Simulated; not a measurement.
**C₂N (quartet): PBE, BLYP, r2SCAN, B97M-V, PBE0, B3LYP over vertical spin and charge gaps, def2-QZVPP**

Aim: run C₂N (quartet) with these functionals over vertical spin and charge gaps, and hold them against the top wave-function level at the same points.

Program: an electronic-structure code, Gaussian basis. Level of theory: def2-QZVPP, all electrons in the functionals. These are calculated values, not measurements.

Plan: PBE, BLYP, r2SCAN, B97M-V, PBE0, B3LYP, at charge 0, quartet; charge 0, doublet; charge 0, sextet; charge 1, triplet; charge 1, quintet.

### Step 1. The system

The geometry is a PBE0/def2-TZVP stationary point (not a proven minimum).

3 atoms, charge 0, spin multiplicity 4.

Atoms are counted from 1 here; the program's logs count them from 0.

Bond lengths: C1–C2 1.310 Å, C2–N3 1.190 Å. Angles: C1–C2–N3 180.0°.

Coordinates:

```xyz
3

C     0.0000    0.0000    1.2699
C     0.0000    0.0000   -0.0398
N     0.0000    0.0000   -1.2300
```

No dispersion term is added; B97M-V holds VV10 nonlocal correlation. B3LYP takes the VWN-RPA correlation.

The geometry shown and the zero of energy belong to the point charge 0, quartet. The yardstick, UCCSD(T), and other wave-function levels (R restricted, U unrestricted, valence and pair active spaces) come from earlier runs.

### Step 2. PBE, charge 0, quartet

in.yaml reads:

```yaml
crystal:
  periodic: [false, false, false]
  atoms:
    - {symbol: C, position_ang: [0.000000, 0.000000, 1.269867]}
    - {symbol: C, position_ang: [0.000000, 0.000000, -0.039833]}
    - {symbol: N, position_ang: [0.000000, 0.000000, -1.230033]}
basis:
  gaussian: {orbitals: "def2-QZVPP.json"}
magnetization: {spin_polarized: true, initial_magnetization: 3}
hamiltonian: {xc: {name: PBE}}
output: {orbitals: {seedname: orbitals}}
```

Launch:

```bash
$ dft run in.yaml --threads 1 --pin off --events-out ev --progress --plain --max-ram 2393MiB
```

The program printed (excerpt; [...] marks lines left out):

```text
Functional definition: PBE
  name "PBE"
  cite "Perdew, Burke & Ernzerhof, Phys. Rev. Lett. 77, 3865 (1996) doi:10.1103/PhysRevLett.77.3865"
  parent pbe
[...]
505 factors; their error is unknown
[...]
mean field -3554.17788518 eV, -130.6136281720 hartree, gradient 4.0e-5 eV, S^2 3.780218; 0 other end points of the search recorded, 0 dependent functions left out
reference -3554.17792273 eV, -130.6136295522 hartree; 11, 8 occupied and 160, 163 virtual orbitals, 505 factors
Total energy: -3554.17792273 eV, -130.6136295522 hartree
```

Run time: 3 s. Hardware: 1 thread of Arm Neoverse V1, shared host.

From the report: ⟨S²⟩ of the determinant 3.780 (pure quartet: 3.75).

### Step 3. PBE, charge 0, doublet

in.yaml, as its differences from that of step 2:

```diff
@@ -8,3 +8,3 @@
   gaussian: {orbitals: "def2-QZVPP.json"}
-magnetization: {spin_polarized: true, initial_magnetization: 3}
+magnetization: {spin_polarized: true, initial_magnetization: 1}
 hamiltonian: {xc: {name: PBE}}
```

The command is unchanged.

The program printed (excerpt; [...] marks lines left out):

```text
Functional definition: PBE
  name "PBE"
  cite "Perdew, Burke & Ernzerhof, Phys. Rev. Lett. 77, 3865 (1996) doi:10.1103/PhysRevLett.77.3865"
  parent pbe
[...]
505 factors; their error is unknown
[...]
mean field -3555.01352488 eV, -130.6443373645 hartree, gradient 4.8e-6 eV, S^2 0.757232; 11 other end points of the search recorded, 0 dependent functions left out
reference -3555.01355948 eV, -130.6443386361 hartree; 10, 9 occupied and 161, 162 virtual orbitals, 505 factors
Total energy: -3555.01355948 eV, -130.6443386361 hartree
```

Run time: 21 s. Hardware: 1 thread of Arm Neoverse V1, shared host; peak memory 0.31 GiB.

From the report: ⟨S²⟩ of the determinant 0.757 (pure doublet: 0.75).

From charge 0, quartet: -19.3 kcal/mol.

### Step 4. PBE, charge 0, sextet

in.yaml, as its differences from that of step 3:

```diff
@@ -8,3 +8,3 @@
   gaussian: {orbitals: "def2-QZVPP.json"}
-magnetization: {spin_polarized: true, initial_magnetization: 1}
+magnetization: {spin_polarized: true, initial_magnetization: 5}
 hamiltonian: {xc: {name: PBE}}
```

The command is unchanged.

The program printed (excerpt; [...] marks lines left out):

```text
Functional definition: PBE
  name "PBE"
  cite "Perdew, Burke & Ernzerhof, Phys. Rev. Lett. 77, 3865 (1996) doi:10.1103/PhysRevLett.77.3865"
  parent pbe
[...]
505 factors; their error is unknown
[...]
mean field -3545.64666346 eV, -130.3001115566 hartree, gradient 1.8e-5 eV, S^2 8.763204; 13 other end points of the search recorded, 0 dependent functions left out
reference -3545.64669964 eV, -130.3001128861 hartree; 12, 7 occupied and 159, 164 virtual orbitals, 505 factors
Total energy: -3545.64669964 eV, -130.3001128861 hartree
```

Wall time 18 s (1 thread of Arm Neoverse V1, shared host); peak memory 0.27 GiB.

From the report: ⟨S²⟩ of the determinant 8.763 (pure sextet: 8.75).

From charge 0, quartet: +196.7 kcal/mol.

### Step 5. PBE, charge 1, triplet

in.yaml, as its differences from that of step 4:

```diff
@@ -8,3 +8,4 @@
   gaussian: {orbitals: "def2-QZVPP.json"}
-magnetization: {spin_polarized: true, initial_magnetization: 5}
+total_charge: 1
+magnetization: {spin_polarized: true, initial_magnetization: 2}
 hamiltonian: {xc: {name: PBE}}
```

The command is unchanged.

The program printed (excerpt; [...] marks lines left out):

```text
Functional definition: PBE
  name "PBE"
  cite "Perdew, Burke & Ernzerhof, Phys. Rev. Lett. 77, 3865 (1996) doi:10.1103/PhysRevLett.77.3865"
  parent pbe
[...]
505 factors; their error is unknown
[...]
mean field -3542.98476166 eV, -130.2022884697 hartree, gradient 8.7e-6 eV, S^2 2.051733; 5 other end points of the search recorded, 0 dependent functions left out
reference -3542.98479632 eV, -130.2022897433 hartree; 10, 8 occupied and 161, 163 virtual orbitals, 505 factors
Total energy: -3542.98479632 eV, -130.2022897433 hartree
```

Run time: 12 s. Hardware: 1 thread of Arm Neoverse V1, shared host; peak memory 0.25 GiB.

From the report: ⟨S²⟩ of the determinant 2.052 (pure triplet: 2.00).

From charge 0, quartet: +258.1 kcal/mol.

### Step 6. PBE, charge 1, quintet

in.yaml, as its differences from that of step 5:

```diff
@@ -9,3 +9,3 @@
 total_charge: 1
-magnetization: {spin_polarized: true, initial_magnetization: 2}
+magnetization: {spin_polarized: true, initial_magnetization: 4}
 hamiltonian: {xc: {name: PBE}}
```

Same command.

The program printed (excerpt; [...] marks lines left out):

```text
Functional definition: PBE
  name "PBE"
  cite "Perdew, Burke & Ernzerhof, Phys. Rev. Lett. 77, 3865 (1996) doi:10.1103/PhysRevLett.77.3865"
  parent pbe
[...]
505 factors; their error is unknown
[...]
mean field -3540.63583818 eV, -130.1159671238 hartree, gradient 2.1e-6 eV, S^2 6.021955; 10 other end points of the search recorded, 0 dependent functions left out
reference -3540.63587508 eV, -130.1159684800 hartree; 11, 7 occupied and 160, 164 virtual orbitals, 505 factors
Total energy: -3540.63587508 eV, -130.1159684800 hartree
```

Run time: 13 s. Hardware: 1 thread of Arm Neoverse V1, shared host.

From the report: ⟨S²⟩ of the determinant 6.022 (pure quintet: 6.00).

From charge 0, quartet: +312.3 kcal/mol.

### Step 7. BLYP, charge 0, quartet

in.yaml reads:

```yaml
crystal:
  periodic: [false, false, false]
  atoms:
    - {symbol: C, position_ang: [0.000000, 0.000000, 1.269867]}
    - {symbol: C, position_ang: [0.000000, 0.000000, -0.039833]}
    - {symbol: N, position_ang: [0.000000, 0.000000, -1.230033]}
basis:
  gaussian: {orbitals: "def2-QZVPP.json"}
magnetization: {spin_polarized: true, initial_magnetization: 3}
hamiltonian: {xc: {name: BLYP}}
```

Launched as before.

The program printed (excerpt; [...] marks lines left out):

```text
Functional definition: BLYP
  name "BLYP"
  cite "Becke, Phys. Rev. A 38, 3098 (1988) doi:10.1103/PhysRevA.38.3098"
  cite "Lee, Yang & Parr, Phys. Rev. B 37, 785 (1988) doi:10.1103/PhysRevB.37.785"
[...]
505 factors; their error is unknown
[...]
mean field -3557.72887714 eV, -130.7441247197 hartree, gradient 1.8e-5 eV, S^2 3.776446; 0 other end points of the search recorded, 0 dependent functions left out
reference -3557.72914980 eV, -130.7441347397 hartree; 11, 8 occupied and 160, 163 virtual orbitals, 505 factors
Total energy: -3557.72914980 eV, -130.7441347397 hartree
```

Run time: 3.1 s. Hardware: 1 thread of Arm Neoverse V1, shared host.

From the report: ⟨S²⟩ of the determinant 3.776 (pure quartet: 3.75).

### Step 8. BLYP, charge 0, doublet

in.yaml, as its differences from that of step 7:

```diff
@@ -8,3 +8,3 @@
   gaussian: {orbitals: "def2-QZVPP.json"}
-magnetization: {spin_polarized: true, initial_magnetization: 3}
+magnetization: {spin_polarized: true, initial_magnetization: 1}
 hamiltonian: {xc: {name: BLYP}}
```

Launched as before.

The program printed (excerpt; [...] marks lines left out):

```text
Functional definition: BLYP
  name "BLYP"
  cite "Becke, Phys. Rev. A 38, 3098 (1988) doi:10.1103/PhysRevA.38.3098"
  cite "Lee, Yang & Parr, Phys. Rev. B 37, 785 (1988) doi:10.1103/PhysRevB.37.785"
[...]
505 factors; their error is unknown
[...]
mean field -3558.86384621 eV, -130.7858340637 hartree, gradient 6.1e-6 eV, S^2 0.757006; 8 other end points of the search recorded, 0 dependent functions left out
reference -3558.86411877 eV, -130.7858440799 hartree; 10, 9 occupied and 161, 162 virtual orbitals, 505 factors
Total energy: -3558.86411877 eV, -130.7858440799 hartree
```

Wall time 17 s (1 thread of Arm Neoverse V1, shared host); peak memory 0.28 GiB.

From the report: ⟨S²⟩ of the determinant 0.757 (pure doublet: 0.75).

From charge 0, quartet: -26.2 kcal/mol.

### Step 9. BLYP, charge 0, sextet

in.yaml, as its differences from that of step 8:

```diff
@@ -8,3 +8,3 @@
   gaussian: {orbitals: "def2-QZVPP.json"}
-magnetization: {spin_polarized: true, initial_magnetization: 1}
+magnetization: {spin_polarized: true, initial_magnetization: 5}
 hamiltonian: {xc: {name: BLYP}}
```

Same command.

The program printed (excerpt; [...] marks lines left out):

```text
Functional definition: BLYP
  name "BLYP"
  cite "Becke, Phys. Rev. A 38, 3098 (1988) doi:10.1103/PhysRevA.38.3098"
  cite "Lee, Yang & Parr, Phys. Rev. B 37, 785 (1988) doi:10.1103/PhysRevB.37.785"
[...]
505 factors; their error is unknown
[...]
mean field -3549.06685659 eV, -130.4258013357 hartree, gradient 1.9e-5 eV, S^2 8.761977; 13 other end points of the search recorded, 0 dependent functions left out
reference -3549.06711765 eV, -130.4258109296 hartree; 12, 7 occupied and 159, 164 virtual orbitals, 505 factors
Total energy: -3549.06711765 eV, -130.4258109296 hartree
```

It took 19 s on 1 thread of Arm Neoverse V1, shared host; peak memory 0.27 GiB.

From the report: ⟨S²⟩ of the determinant 8.762 (pure sextet: 8.75).

From charge 0, quartet: +199.8 kcal/mol.

### Step 10. BLYP, charge 1, triplet

in.yaml, as its differences from that of step 9:

```diff
@@ -8,3 +8,4 @@
   gaussian: {orbitals: "def2-QZVPP.json"}
-magnetization: {spin_polarized: true, initial_magnetization: 5}
+total_charge: 1
+magnetization: {spin_polarized: true, initial_magnetization: 2}
 hamiltonian: {xc: {name: BLYP}}
```

The command is unchanged.

The program printed (excerpt; [...] marks lines left out):

```text
Functional definition: BLYP
  name "BLYP"
  cite "Becke, Phys. Rev. A 38, 3098 (1988) doi:10.1103/PhysRevA.38.3098"
  cite "Lee, Yang & Parr, Phys. Rev. B 37, 785 (1988) doi:10.1103/PhysRevB.37.785"
[...]
505 factors; their error is unknown
[...]
mean field -3546.78805566 eV, -130.3420569460 hartree, gradient 6.3e-6 eV, S^2 2.030559; 5 other end points of the search recorded, 0 dependent functions left out
reference -3546.78830757 eV, -130.3420662037 hartree; 10, 8 occupied and 161, 163 virtual orbitals, 505 factors
Total energy: -3546.78830757 eV, -130.3420662037 hartree
```

Wall time 13 s (1 thread of Arm Neoverse V1, shared host); peak memory 0.25 GiB.

From the report: ⟨S²⟩ of the determinant 2.031 (pure triplet: 2.00).

From charge 0, quartet: +252.3 kcal/mol.

### Step 11. BLYP, charge 1, quintet

in.yaml, as its differences from that of step 10:

```diff
@@ -9,3 +9,3 @@
 total_charge: 1
-magnetization: {spin_polarized: true, initial_magnetization: 2}
+magnetization: {spin_polarized: true, initial_magnetization: 4}
 hamiltonian: {xc: {name: BLYP}}
```

Same command.

The program printed (excerpt; [...] marks lines left out):

```text
Functional definition: BLYP
  name "BLYP"
  cite "Becke, Phys. Rev. A 38, 3098 (1988) doi:10.1103/PhysRevA.38.3098"
  cite "Lee, Yang & Parr, Phys. Rev. B 37, 785 (1988) doi:10.1103/PhysRevB.37.785"
[...]
505 factors; their error is unknown
[...]
mean field -3544.23952278 eV, -130.2484000904 hartree, gradient 4.3e-6 eV, S^2 6.016982; 9 other end points of the search recorded, 0 dependent functions left out
reference -3544.23978135 eV, -130.2484095927 hartree; 11, 7 occupied and 160, 164 virtual orbitals, 505 factors
Total energy: -3544.23978135 eV, -130.2484095927 hartree
```

It took 16 s on 1 thread of Arm Neoverse V1, shared host.

From the report: ⟨S²⟩ of the determinant 6.017 (pure quintet: 6.00).

From charge 0, quartet: +311.1 kcal/mol.

### Step 12. r2SCAN, charge 0, quartet

in.yaml, as its differences from that of step 11:

```diff
@@ -8,4 +8,3 @@
   gaussian: {orbitals: "def2-QZVPP.json"}
-total_charge: 1
-magnetization: {spin_polarized: true, initial_magnetization: 4}
-hamiltonian: {xc: {name: BLYP}}
+magnetization: {spin_polarized: true, initial_magnetization: 3}
+hamiltonian: {xc: {name: r2SCAN}}
```

Same command.

The program printed (excerpt; [...] marks lines left out):

```text
Functional definition: r2SCAN
  name "r2SCAN"
  cite "Furness, Kaplan, Ning, Perdew & Sun, J. Phys. Chem. Lett. 11, 8208 (2020) doi:10.1021/acs.jpclett.0c02405"
  cite "Furness, Kaplan, Ning, Perdew & Sun, J. Phys. Chem. Lett. 11, 9248 (2020) doi:10.1021/acs.jpclett.0c03077"
  parent r2scan
[...]
505 factors; their error is unknown
[...]
mean field -3556.75305725 eV, -130.7082639999 hartree, gradient 1.6e-5 eV, S^2 3.819593; 0 other end points of the search recorded, 0 dependent functions left out
reference -3556.75307041 eV, -130.7082644839 hartree; 11, 8 occupied and 160, 163 virtual orbitals, 505 factors
Total energy: -3556.75307041 eV, -130.7082644839 hartree
```

It took 6.5 s on 1 thread of Arm Neoverse V1, shared host.

From the report: ⟨S²⟩ of the determinant 3.820 (pure quartet: 3.75).

### Step 13. r2SCAN, charge 0, doublet

in.yaml, as its differences from that of step 12:

```diff
@@ -8,3 +8,3 @@
   gaussian: {orbitals: "def2-QZVPP.json"}
-magnetization: {spin_polarized: true, initial_magnetization: 3}
+magnetization: {spin_polarized: true, initial_magnetization: 1}
 hamiltonian: {xc: {name: r2SCAN}}
```

The command is unchanged.

The program printed (excerpt; [...] marks lines left out):

```text
Functional definition: r2SCAN
  name "r2SCAN"
  cite "Furness, Kaplan, Ning, Perdew & Sun, J. Phys. Chem. Lett. 11, 8208 (2020) doi:10.1021/acs.jpclett.0c02405"
  cite "Furness, Kaplan, Ning, Perdew & Sun, J. Phys. Chem. Lett. 11, 9248 (2020) doi:10.1021/acs.jpclett.0c03077"
  parent r2scan
[...]
505 factors; their error is unknown
[...]
mean field -3557.22168626 eV, -130.7254857986 hartree, gradient 1.8e-5 eV, S^2 0.961104; 5 other end points of the search recorded, 0 dependent functions left out
reference -3557.22169845 eV, -130.7254862467 hartree; 10, 9 occupied and 161, 162 virtual orbitals, 505 factors
Total energy: -3557.22169845 eV, -130.7254862467 hartree
```

It took 25 s on 1 thread of Arm Neoverse V1, shared host; peak memory 0.3 GiB.

From the report: ⟨S²⟩ of the determinant 0.961 (pure doublet: 0.75).

From charge 0, quartet: -10.8 kcal/mol.

### Step 14. r2SCAN, charge 0, sextet

in.yaml, as its differences from that of step 13:

```diff
@@ -8,3 +8,3 @@
   gaussian: {orbitals: "def2-QZVPP.json"}
-magnetization: {spin_polarized: true, initial_magnetization: 1}
+magnetization: {spin_polarized: true, initial_magnetization: 5}
 hamiltonian: {xc: {name: r2SCAN}}
```

The command is unchanged.

The program printed (excerpt; [...] marks lines left out):

```text
Functional definition: r2SCAN
  name "r2SCAN"
  cite "Furness, Kaplan, Ning, Perdew & Sun, J. Phys. Chem. Lett. 11, 8208 (2020) doi:10.1021/acs.jpclett.0c02405"
  cite "Furness, Kaplan, Ning, Perdew & Sun, J. Phys. Chem. Lett. 11, 9248 (2020) doi:10.1021/acs.jpclett.0c03077"
  parent r2scan
[...]
505 factors; their error is unknown
[...]
mean field -3548.52929566 eV, -130.4060463359 hartree, gradient 1.6e-5 eV, S^2 8.780900; 8 other end points of the search recorded, 0 dependent functions left out
reference -3548.52930925 eV, -130.4060468353 hartree; 12, 7 occupied and 159, 164 virtual orbitals, 505 factors
Total energy: -3548.52930925 eV, -130.4060468353 hartree
```

Run time: 35 s. Hardware: 1 thread of Arm Neoverse V1, shared host; peak memory 0.3 GiB.

From the report: ⟨S²⟩ of the determinant 8.781 (pure sextet: 8.75).

From charge 0, quartet: +189.6 kcal/mol.

### Step 15. r2SCAN, charge 1, triplet

in.yaml, as its differences from that of step 14:

```diff
@@ -8,3 +8,4 @@
   gaussian: {orbitals: "def2-QZVPP.json"}
-magnetization: {spin_polarized: true, initial_magnetization: 5}
+total_charge: 1
+magnetization: {spin_polarized: true, initial_magnetization: 2}
 hamiltonian: {xc: {name: r2SCAN}}
```

The command is unchanged.

The program printed (excerpt; [...] marks lines left out):

```text
Functional definition: r2SCAN
  name "r2SCAN"
  cite "Furness, Kaplan, Ning, Perdew & Sun, J. Phys. Chem. Lett. 11, 8208 (2020) doi:10.1021/acs.jpclett.0c02405"
  cite "Furness, Kaplan, Ning, Perdew & Sun, J. Phys. Chem. Lett. 11, 9248 (2020) doi:10.1021/acs.jpclett.0c03077"
  parent r2scan
[...]
505 factors; their error is unknown
[...]
mean field -3545.33475721 eV, -130.2886492131 hartree, gradient 3.0e-5 eV, S^2 2.146860; 3 other end points of the search recorded, 0 dependent functions left out
reference -3545.33476820 eV, -130.2886496172 hartree; 10, 8 occupied and 161, 163 virtual orbitals, 505 factors
Total energy: -3545.33476820 eV, -130.2886496172 hartree
```

Run time: 11 s. Hardware: 1 thread of Arm Neoverse V1, shared host.

From the report: ⟨S²⟩ of the determinant 2.147 (pure triplet: 2.00).

From charge 0, quartet: +263.3 kcal/mol.

### Step 16. r2SCAN, charge 1, quintet

in.yaml, as its differences from that of step 15:

```diff
@@ -9,3 +9,3 @@
 total_charge: 1
-magnetization: {spin_polarized: true, initial_magnetization: 2}
+magnetization: {spin_polarized: true, initial_magnetization: 4}
 hamiltonian: {xc: {name: r2SCAN}}
```

Same command.

The program printed (excerpt; [...] marks lines left out):

```text
Functional definition: r2SCAN
  name "r2SCAN"
  cite "Furness, Kaplan, Ning, Perdew & Sun, J. Phys. Chem. Lett. 11, 8208 (2020) doi:10.1021/acs.jpclett.0c02405"
  cite "Furness, Kaplan, Ning, Perdew & Sun, J. Phys. Chem. Lett. 11, 9248 (2020) doi:10.1021/acs.jpclett.0c03077"
  parent r2scan
[...]
505 factors; their error is unknown
[...]
mean field -3543.33803315 eV, -130.2152709574 hartree, gradient 6.0e-6 eV, S^2 6.042734; 6 other end points of the search recorded, 0 dependent functions left out
reference -3543.33804483 eV, -130.2152713866 hartree; 11, 7 occupied and 160, 164 virtual orbitals, 505 factors
Total energy: -3543.33804483 eV, -130.2152713866 hartree
```

It took 37 s on 1 thread of Arm Neoverse V1, shared host; peak memory 0.3 GiB.

From the report: ⟨S²⟩ of the determinant 6.043 (pure quintet: 6.00).

From charge 0, quartet: +309.4 kcal/mol.

### Step 17. B97M-V, charge 0, quartet

in.yaml, as its differences from that of step 16:

```diff
@@ -8,4 +8,3 @@
   gaussian: {orbitals: "def2-QZVPP.json"}
-total_charge: 1
-magnetization: {spin_polarized: true, initial_magnetization: 4}
-hamiltonian: {xc: {name: r2SCAN}}
+magnetization: {spin_polarized: true, initial_magnetization: 3}
+hamiltonian: {xc: {name: B97M-V}}
```

Same command.

The program printed (excerpt; [...] marks lines left out):

```text
Functional definition: B97M-V
  name "B97M-V"
  cite "Mardirossian & Head-Gordon, J. Chem. Phys. 142, 074111 (2015) doi:10.1063/1.4907719"
  cite "Becke, J. Chem. Phys. 107, 8554 (1997) doi:10.1063/1.475007"
  cite "Vydrov & Van Voorhis, J. Chem. Phys. 133, 244103 (2010) doi:10.1063/1.3521275"
  # Of w^i u^j: cxij and so on, Table III.
[...]
  gx(w, u) = cx00 + cx01*u + cx02*u^2 + (cx10 + cx11*u)*w
[...]
  gos(w, u) = cos00 + cos01*u + cos03*u^3 + cos10*w + cos32*w^3*u^2
[...]
      + integral(e_c_pw_mod_opposite_spin*gos(b97_w_opposite, b97_u_opposite)) + vv10(b, c)
505 factors; their error is unknown
[...]
mean field -3558.30132966 eV, -130.7651619617 hartree, gradient 5.6e-5 eV, S^2 3.801298; 0 other end points of the search recorded, 0 dependent functions left out
reference -3558.30138065 eV, -130.7651638357 hartree; 11, 8 occupied and 160, 163 virtual orbitals, 505 factors
Total energy: -3558.30138065 eV, -130.7651638357 hartree
```

It took 10 s on 1 thread of Arm Neoverse V1, shared host; peak memory 0.28 GiB.

From the report: ⟨S²⟩ of the determinant 3.801 (pure quartet: 3.75).

### Step 18. B97M-V, charge 0, doublet

in.yaml, as its differences from that of step 17:

```diff
@@ -8,3 +8,3 @@
   gaussian: {orbitals: "def2-QZVPP.json"}
-magnetization: {spin_polarized: true, initial_magnetization: 3}
+magnetization: {spin_polarized: true, initial_magnetization: 1}
 hamiltonian: {xc: {name: B97M-V}}
```

The command is unchanged.

The program printed (excerpt; [...] marks lines left out):

```text
Functional definition: B97M-V
  name "B97M-V"
  cite "Mardirossian & Head-Gordon, J. Chem. Phys. 142, 074111 (2015) doi:10.1063/1.4907719"
  cite "Becke, J. Chem. Phys. 107, 8554 (1997) doi:10.1063/1.475007"
  cite "Vydrov & Van Voorhis, J. Chem. Phys. 133, 244103 (2010) doi:10.1063/1.3521275"
  # Of w^i u^j: cxij and so on, Table III.
[...]
  gx(w, u) = cx00 + cx01*u + cx02*u^2 + (cx10 + cx11*u)*w
[...]
  gos(w, u) = cos00 + cos01*u + cos03*u^3 + cos10*w + cos32*w^3*u^2
[...]
      + integral(e_c_pw_mod_opposite_spin*gos(b97_w_opposite, b97_u_opposite)) + vv10(b, c)
505 factors; their error is unknown
[...]
mean field -3559.23326896 eV, -130.7994100995 hartree, gradient 3.2e-6 eV, S^2 0.763304; 4 other end points of the search recorded, 0 dependent functions left out
reference -3559.23331699 eV, -130.7994118642 hartree; 10, 9 occupied and 161, 162 virtual orbitals, 505 factors
Total energy: -3559.23331699 eV, -130.7994118642 hartree
```

Wall time 30 s (1 thread of Arm Neoverse V1, shared host); peak memory 0.33 GiB.

From the report: ⟨S²⟩ of the determinant 0.763 (pure doublet: 0.75).

From charge 0, quartet: -21.5 kcal/mol.

[end of part 1 of 2]
